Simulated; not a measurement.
# AlSiH (singlet): PBE, r2SCAN, B97M-V over a scan of the angle Al2–Si1–H3, cc-pVTZ, part 2 of 3

Gaussian basis; cc-pVTZ, all electrons in the functionals. Earlier steps stand in the parts before.

## (12) r2SCAN, 86.7°

in.yaml reads:

```yaml
crystal:
  periodic: [false, false, false]
  atoms:
    - {symbol: Si, position_ang: [0.000000, 0.028654, 1.275002]}
    - {symbol: Al, position_ang: [0.000000, -0.088314, -1.368933]}
    - {symbol: H, position_ang: [0.000000, 1.565650, 1.117982]}
basis:
  gaussian: {orbitals: cc-pVTZ}
magnetization: {spin_polarized: true, initial_magnetization: 0}
hamiltonian: {xc: {name: r2SCAN}}
output: {forces: true}
```

Started as:

```console
> dft run in.yaml --threads 1 --pin off --events-out ev --progress --plain --max-ram 2393MiB
```

Output:

```text
Functional definition: r2SCAN
  name "r2SCAN"
  cite "Furness, Kaplan, Ning, Perdew & Sun, J. Phys. Chem. Lett. 11, 8208 (2020) doi:10.1021/acs.jpclett.0c02405"
  cite "Furness, Kaplan, Ning, Perdew & Sun, J. Phys. Chem. Lett. 11, 9248 (2020) doi:10.1021/acs.jpclett.0c03077"
  parent r2scan
  parameter k0 = 0.174
  parameter k1 = 0.065
  parameter a1 = 4.9479
  exchange = r2scan_x(k0 = k0, k1 = k1, a1 = a1)
  correlation = r2scan_c
608 factors; their error is unknown
mean field evaluation 1: about -14481.2071 eV, gradient 1.9e1 eV
mean field evaluation 2: about -14415.0652 eV, gradient 6.8e1 eV
mean field evaluation 4: about -14486.0964 eV, gradient 1.5e0 eV
mean field evaluation 8: about -14486.0964 eV, gradient 1.5e0 eV
mean field evaluation 16: about -14486.2273 eV, gradient 8.8e-1 eV
mean field evaluation 32: about -14486.8395 eV, gradient 3.3e-8 eV
mean field evaluation 64: about -14486.8226 eV, gradient 9.0e-2 eV
mean field evaluation 96: about -14486.8223 eV, gradient 1.7e-6 eV
mean field evaluation 128: about -14486.8126 eV, gradient 5.0e-1 eV
mean field evaluation 160: about -14486.8347 eV, gradient 6.4e-2 eV
mean field -14486.83947560 eV, -532.3815311957 hartree, gradient 1.4e-7 eV, S^2 1.057050; 11 other end points of the search recorded, 0 dependent functions left out
the calculation of the forces begins
reference -14486.83948884 eV, -532.3815316822 hartree; 14, 14 occupied and 68, 68 virtual orbitals, 608 factors
Total energy: -14486.83948884 eV, -532.3815316822 hartree
Atom 0 at     0.000000     0.028654     1.275002 Å, force     0.000000     0.021650    -0.832035 eV/Å
Atom 1 at     0.000000    -0.088314    -1.368933 Å, force    -0.000000     0.068191     0.873670 eV/Å
Atom 2 at     0.000000     1.565650     1.117982 Å, force    -0.000000    -0.089840    -0.041636 eV/Å
Dipole moment:    -0.000000    -0.040876    -0.354351 e Å
```

Wall time 40 s (1 thread of Intel Xeon Platinum 8375C at 2.90GHz, shared host).

From the report: ⟨S²⟩ of the determinant 1.057 (pure singlet: 0.00). The determinant is far from a pure spin state, so its energy mixes those of several spin states (harmless only where they are near-degenerate, as at dissociation).

From 78.2°: +0.3 kcal/mol.

## (13) r2SCAN, 108.5°

in.yaml reads:

```yaml
crystal:
  periodic: [false, false, false]
  atoms:
    - {symbol: Si, position_ang: [0.000000, 0.268167, 1.236133]}
    - {symbol: Al, position_ang: [0.000000, -0.346647, -1.337985]}
    - {symbol: H, position_ang: [0.000000, 1.807125, 1.372584]}
basis:
  gaussian: {orbitals: cc-pVTZ}
magnetization: {spin_polarized: true, initial_magnetization: 0}
hamiltonian: {xc: {name: r2SCAN}}
output: {forces: true}
```

Same command.

Output:

```text
Functional definition: r2SCAN
  name "r2SCAN"
  cite "Furness, Kaplan, Ning, Perdew & Sun, J. Phys. Chem. Lett. 11, 8208 (2020) doi:10.1021/acs.jpclett.0c02405"
  cite "Furness, Kaplan, Ning, Perdew & Sun, J. Phys. Chem. Lett. 11, 9248 (2020) doi:10.1021/acs.jpclett.0c03077"
  parent r2scan
  parameter k0 = 0.174
  parameter k1 = 0.065
  parameter a1 = 4.9479
  exchange = r2scan_x(k0 = k0, k1 = k1, a1 = a1)
  correlation = r2scan_c
608 factors; their error is unknown
mean field evaluation 1: about -14481.7399 eV, gradient 1.8e1 eV
mean field evaluation 2: about -14417.1990 eV, gradient 6.7e1 eV
mean field evaluation 4: about -14485.9723 eV, gradient 2.6e0 eV
mean field evaluation 8: about -14486.0297 eV, gradient 7.7e-1 eV
mean field evaluation 16: about -14486.3486 eV, gradient 1.4e0 eV
mean field evaluation 32: about -14486.7976 eV, gradient 7.4e-1 eV
mean field evaluation 64: about -14486.7874 eV, gradient 1.3e-1 eV
mean field evaluation 96: about -14486.0070 eV, gradient 1.1e-1 eV
mean field evaluation 128: about -14486.7822 eV, gradient 3.3e-4 eV
mean field evaluation 160: about -14485.7102 eV, gradient 2.7e-1 eV
mean field -14486.79585254 eV, -532.3799280778 hartree, gradient 9.8e-6 eV, S^2 1.068796; 13 other end points of the search recorded, 0 dependent functions left out
the calculation of the forces begins
reference -14486.79586589 eV, -532.3799285685 hartree; 14, 14 occupied and 68, 68 virtual orbitals, 608 factors
Total energy: -14486.79586589 eV, -532.3799285685 hartree
Atom 0 at     0.000000     0.268167     1.236133 Å, force     0.000000     0.039070    -0.657017 eV/Å
Atom 1 at     0.000000    -0.346647    -1.337985 Å, force    -0.000000     0.252776     0.790065 eV/Å
Atom 2 at     0.000000     1.807125     1.372584 Å, force    -0.000000    -0.291846    -0.133047 eV/Å
Dipole moment:     0.000000    -0.074616    -0.318715 e Å
```

Wall time 39 s (1 thread of Intel Xeon Platinum 8375C at 2.90GHz, shared host).

From the report: ⟨S²⟩ of the determinant 1.069 (pure singlet: 0.00). The determinant is far from a pure spin state, so its energy mixes those of several spin states (harmless only where they are near-degenerate, as at dissociation).

From 78.2°: +1.3 kcal/mol.

## (14) r2SCAN, 125.5°

in.yaml reads:

```yaml
crystal:
  periodic: [false, false, false]
  atoms:
    - {symbol: Si, position_ang: [0.000000, 0.448659, 1.174740]}
    - {symbol: Al, position_ang: [0.000000, -0.539881, -1.280228]}
    - {symbol: H, position_ang: [0.000000, 1.950544, 1.537165]}
basis:
  gaussian: {orbitals: cc-pVTZ}
magnetization: {spin_polarized: true, initial_magnetization: 0}
hamiltonian: {xc: {name: r2SCAN}}
output: {forces: true}
```

Launched as before.

Output:

```text
Functional definition: r2SCAN
  name "r2SCAN"
  cite "Furness, Kaplan, Ning, Perdew & Sun, J. Phys. Chem. Lett. 11, 8208 (2020) doi:10.1021/acs.jpclett.0c02405"
  cite "Furness, Kaplan, Ning, Perdew & Sun, J. Phys. Chem. Lett. 11, 9248 (2020) doi:10.1021/acs.jpclett.0c03077"
  parent r2scan
  parameter k0 = 0.174
  parameter k1 = 0.065
  parameter a1 = 4.9479
  exchange = r2scan_x(k0 = k0, k1 = k1, a1 = a1)
  correlation = r2scan_c
608 factors; their error is unknown
mean field evaluation 1: about -14482.5980 eV, gradient 1.6e1 eV
mean field evaluation 2: about -14445.6676 eV, gradient 5.5e1 eV
mean field evaluation 4: about -14485.8679 eV, gradient 2.5e0 eV
mean field evaluation 8: about -14485.5360 eV, gradient 4.1e0 eV
mean field evaluation 16: about -14486.7534 eV, gradient 8.2e-1 eV
mean field evaluation 32: about -14486.7357 eV, gradient 2.1e-7 eV
mean field evaluation 64: about -14486.7285 eV, gradient 3.4e-1 eV
mean field evaluation 96: about -14486.7294 eV, gradient 5.9e-2 eV
mean field evaluation 128: about -14485.9042 eV, gradient 9.0e-4 eV
mean field evaluation 160: about -14485.7310 eV, gradient 4.0e-4 eV
mean field evaluation 192: about -14485.4476 eV, gradient 5.2e0 eV
mean field -14486.73573979 eV, -532.3777189752 hartree, gradient 1.5e-8 eV, S^2 1.066278; 15 other end points of the search recorded, 0 dependent functions left out
the calculation of the forces begins
reference -14486.73575321 eV, -532.3777194682 hartree; 14, 14 occupied and 68, 68 virtual orbitals, 608 factors
Total energy: -14486.73575321 eV, -532.3777194682 hartree
Atom 0 at     0.000000     0.448659     1.174740 Å, force    -0.000000    -0.065951    -0.532983 eV/Å
Atom 1 at     0.000000    -0.539881    -1.280228 Å, force    -0.000000     0.404956     0.769948 eV/Å
Atom 2 at     0.000000     1.950544     1.537165 Å, force     0.000000    -0.339005    -0.236964 eV/Å
Dipole moment:     0.000000    -0.088234    -0.286388 e Å
```

Wall time 43 s (1 thread of Intel Xeon Platinum 8375C at 2.90GHz, shared host).

From the report: ⟨S²⟩ of the determinant 1.066 (pure singlet: 0.00). The determinant is far from a pure spin state, so its energy mixes those of several spin states (harmless only where they are near-degenerate, as at dissociation).

From 78.2°: +2.7 kcal/mol.

## (15) r2SCAN, 143.9°

in.yaml reads:

```yaml
crystal:
  periodic: [false, false, false]
  atoms:
    - {symbol: Si, position_ang: [0.000000, -0.018765, 0.555817]}
    - {symbol: Al, position_ang: [0.000000, -1.387091, -1.709521]}
    - {symbol: H, position_ang: [0.000000, 1.405856, 1.153704]}
basis:
  gaussian: {orbitals: cc-pVTZ}
magnetization: {spin_polarized: true, initial_magnetization: 0}
hamiltonian: {xc: {name: r2SCAN}}
output: {forces: true}
```

Same command.

Output:

```text
Functional definition: r2SCAN
  name "r2SCAN"
  cite "Furness, Kaplan, Ning, Perdew & Sun, J. Phys. Chem. Lett. 11, 8208 (2020) doi:10.1021/acs.jpclett.0c02405"
  cite "Furness, Kaplan, Ning, Perdew & Sun, J. Phys. Chem. Lett. 11, 9248 (2020) doi:10.1021/acs.jpclett.0c03077"
  parent r2scan
  parameter k0 = 0.174
  parameter k1 = 0.065
  parameter a1 = 4.9479
  exchange = r2scan_x(k0 = k0, k1 = k1, a1 = a1)
  correlation = r2scan_c
608 factors; their error is unknown
mean field evaluation 1: about -14483.6201 eV, gradient 1.3e1 eV
mean field evaluation 2: about -14464.3623 eV, gradient 3.7e1 eV
mean field evaluation 4: about -14485.6175 eV, gradient 3.3e0 eV
mean field evaluation 8: about -14485.6432 eV, gradient 2.8e0 eV
mean field evaluation 16: about -14486.6855 eV, gradient 1.1e-2 eV
mean field evaluation 32: about -14486.6584 eV, gradient 5.3e-7 eV
mean field evaluation 64: about -14486.6560 eV, gradient 3.4e-1 eV
mean field evaluation 96: about -14485.7263 eV, gradient 4.3e-1 eV
mean field evaluation 128: about -14483.4784 eV, gradient 7.8e0 eV
mean field evaluation 160: about -14486.6576 eV, gradient 2.9e-6 eV
mean field evaluation 192: about -14485.4754 eV, gradient 3.9e0 eV
mean field -14486.65836548 eV, -532.3748755217 hartree, gradient 7.4e-10 eV, S^2 1.049817; 12 other end points of the search recorded, 0 dependent functions left out
the calculation of the forces begins
reference -14486.65837876 eV, -532.3748760098 hartree; 14, 14 occupied and 68, 68 virtual orbitals, 608 factors
Total energy: -14486.65837876 eV, -532.3748760098 hartree
Atom 0 at     0.000000    -0.018765     0.555817 Å, force     0.000000    -0.222191    -0.448671 eV/Å
Atom 1 at     0.000000    -1.387091    -1.709521 Å, force     0.000000     0.557059     0.752369 eV/Å
Atom 2 at     0.000000     1.405856     1.153704 Å, force    -0.000000    -0.334868    -0.303698 eV/Å
Dipole moment:     0.000000    -0.108548    -0.248070 e Å
```

Run time: 59 s. Hardware: 1 thread of Intel Xeon Platinum 8375C at 2.90GHz, shared host.

From the report: ⟨S²⟩ of the determinant 1.050 (pure singlet: 0.00). The determinant is far from a pure spin state, so its energy mixes those of several spin states (harmless only where they are near-degenerate, as at dissociation).

From 78.2°: +4.4 kcal/mol.

## (16) r2SCAN, 157.5°

in.yaml reads:

```yaml
crystal:
  periodic: [false, false, false]
  atoms:
    - {symbol: Si, position_ang: [0.000000, 0.094373, 0.441675]}
    - {symbol: Al, position_ang: [0.000000, -1.532553, -1.645712]}
    - {symbol: H, position_ang: [0.000000, 1.438180, 1.204037]}
basis:
  gaussian: {orbitals: cc-pVTZ}
magnetization: {spin_polarized: true, initial_magnetization: 0}
hamiltonian: {xc: {name: r2SCAN}}
output: {forces: true}
```

The command is unchanged.

Output:

```text
Functional definition: r2SCAN
  name "r2SCAN"
  cite "Furness, Kaplan, Ning, Perdew & Sun, J. Phys. Chem. Lett. 11, 8208 (2020) doi:10.1021/acs.jpclett.0c02405"
  cite "Furness, Kaplan, Ning, Perdew & Sun, J. Phys. Chem. Lett. 11, 9248 (2020) doi:10.1021/acs.jpclett.0c03077"
  parent r2scan
  parameter k0 = 0.174
  parameter k1 = 0.065
  parameter a1 = 4.9479
  exchange = r2scan_x(k0 = k0, k1 = k1, a1 = a1)
  correlation = r2scan_c
608 factors; their error is unknown
mean field evaluation 1: about -14484.1996 eV, gradient 1.1e1 eV
mean field evaluation 2: about -14470.3837 eV, gradient 3.2e1 eV
mean field evaluation 4: about -14485.6204 eV, gradient 2.9e0 eV
mean field evaluation 8: about -14485.6690 eV, gradient 1.9e0 eV
mean field evaluation 16: about -14486.6097 eV, gradient 1.2e-3 eV
mean field evaluation 32: about -14486.6097 eV, gradient 9.1e-4 eV
mean field evaluation 64: about -14486.6097 eV, gradient 6.9e-4 eV
mean field evaluation 96: about -14486.6097 eV, gradient 1.1e-2 eV
mean field evaluation 128: about -14486.6097 eV, gradient 2.4e-6 eV
mean field evaluation 160: about -14485.6982 eV, gradient 6.2e-4 eV
mean field evaluation 192: about -14485.8504 eV, gradient 9.8e-1 eV
mean field -14486.60973781 eV, -532.3730884879 hartree, gradient 2.2e-10 eV, S^2 1.033611; 12 other end points of the search recorded, 0 dependent functions left out
the calculation of the forces begins
reference -14486.60975112 eV, -532.3730889771 hartree; 14, 14 occupied and 68, 68 virtual orbitals, 608 factors
Total energy: -14486.60975112 eV, -532.3730889771 hartree
Atom 0 at     0.000000     0.094373     0.441675 Å, force     0.000000    -0.325634    -0.419476 eV/Å
Atom 1 at     0.000000    -1.532553    -1.645712 Å, force    -0.000000     0.650464     0.730158 eV/Å
Atom 2 at     0.000000     1.438180     1.204037 Å, force    -0.000000    -0.324830    -0.310682 eV/Å
Dipole moment:     0.000270    -0.132151    -0.214542 e Å
```

Run time: 90 s. Hardware: 1 thread of Intel Xeon Platinum 8375C at 2.90GHz, shared host.

From the report: ⟨S²⟩ of the determinant 1.034 (pure singlet: 0.00). The determinant is far from a pure spin state, so its energy mixes those of several spin states (harmless only where they are near-degenerate, as at dissociation).

From 78.2°: +5.6 kcal/mol.

## (17) r2SCAN, 180.0°

in.yaml reads:

```yaml
crystal:
  periodic: [false, false, false]
  atoms:
    - {symbol: Si, position_ang: [0.000000, 0.000000, -0.367175]}
    - {symbol: Al, position_ang: [0.000000, 0.000000, 2.279346]}
    - {symbol: H, position_ang: [0.000000, 0.000000, -1.912171]}
basis:
  gaussian: {orbitals: cc-pVTZ}
magnetization: {spin_polarized: true, initial_magnetization: 0}
hamiltonian: {xc: {name: r2SCAN}}
output: {forces: true}
```

The command is unchanged.

Output:

```text
Functional definition: r2SCAN
  name "r2SCAN"
  cite "Furness, Kaplan, Ning, Perdew & Sun, J. Phys. Chem. Lett. 11, 8208 (2020) doi:10.1021/acs.jpclett.0c02405"
  cite "Furness, Kaplan, Ning, Perdew & Sun, J. Phys. Chem. Lett. 11, 9248 (2020) doi:10.1021/acs.jpclett.0c03077"
  parent r2scan
  parameter k0 = 0.174
  parameter k1 = 0.065
  parameter a1 = 4.9479
  exchange = r2scan_x(k0 = k0, k1 = k1, a1 = a1)
  correlation = r2scan_c
608 factors; their error is unknown
mean field evaluation 1: about -14484.5660 eV, gradient 9.6e0 eV
mean field evaluation 2: about -14475.0447 eV, gradient 2.7e1 eV
mean field evaluation 4: about -14485.6210 eV, gradient 2.4e0 eV
mean field evaluation 8: about -14485.6472 eV, gradient 1.7e0 eV
mean field evaluation 16: about -14486.5744 eV, gradient 1.2e-1 eV
mean field evaluation 32: about -14486.5748 eV, gradient 2.2e-3 eV
mean field evaluation 64: about -14485.6421 eV, gradient 1.8e-5 eV
mean field evaluation 96: about -14485.3328 eV, gradient 4.5e0 eV
mean field -14486.57475651 eV, -532.3718029485 hartree, gradient 6.1e-5 eV, S^2 1.021201; 7 other end points of the search recorded, 0 dependent functions left out
the calculation of the forces begins
reference -14486.57476980 eV, -532.3718034369 hartree; 14, 14 occupied and 68, 68 virtual orbitals, 608 factors
Total energy: -14486.57476980 eV, -532.3718034369 hartree
Atom 0 at     0.000000     0.000000    -0.367175 Å, force    -0.000000     0.000000     0.557556 eV/Å
Atom 1 at     0.000000     0.000000     2.279346 Å, force     0.000000    -0.000000    -0.995921 eV/Å
Atom 2 at     0.000000     0.000000    -1.912171 Å, force     0.000000     0.000000     0.438365 eV/Å
Dipole moment:    -0.000000     0.000000     0.235785 e Å
```

It took 20 s on 1 thread of Intel Xeon Platinum 8375C at 2.90GHz, shared host.

From the report: ⟨S²⟩ of the determinant 1.021 (pure singlet: 0.00). The determinant is far from a pure spin state, so its energy mixes those of several spin states (harmless only where they are near-degenerate, as at dissociation).

From 78.2°: +6.4 kcal/mol.

(Continued in part 3 of 3.)
